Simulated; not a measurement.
With r²SCAN (plane waves, PAW), Sb$_{2}$Pt in the cubic phase (Pa-3; Pt on 4a, Sb on 8c) relaxes to a = 6.503 Å. Pt has 6 nearest neighbours from 2.70 Å (octahedral); Sb has 4 nearest neighbours from 2.70 Å (tetrahedral). Against the elements it lies at -0.53 eV/atom, with no fitted shifts.

Electronic character: no gap, with almost no states at the Fermi level (zero-gap or semimetallic). Gap from r²SCAN with spin–orbit coupling: none (metallic).

The bulk modulus is 117 GPa. Bader charges are Pt -0.88, Sb +0.44 e.

Measured, for comparison: gap (eV) 0.11 [0 K or low temperature; as given in Y. Saeed, N. Singh, D. Parker et al., Journal of Applied Physics (2013), arXiv:1402.4256] against 0.00 (0.00 with spin–orbit coupling); a (Å) 6.440 [temperature not stated; as given in Y. Saeed, N. Singh, D. Parker et al., Journal of Applied Physics (2013), arXiv:1402.4256] against 6.503. The calculation is for a static lattice.

The cell was relaxed with r²SCAN under the symmetry of its start. No spin polarisation was allowed. The references are the lowest solids computed at this level, not always the standard phases. Scalar-relativistic: spin–orbit coupling is off unless named, which matters more the heavier the elements.

Potentials: the later of the program's two PAW sets.
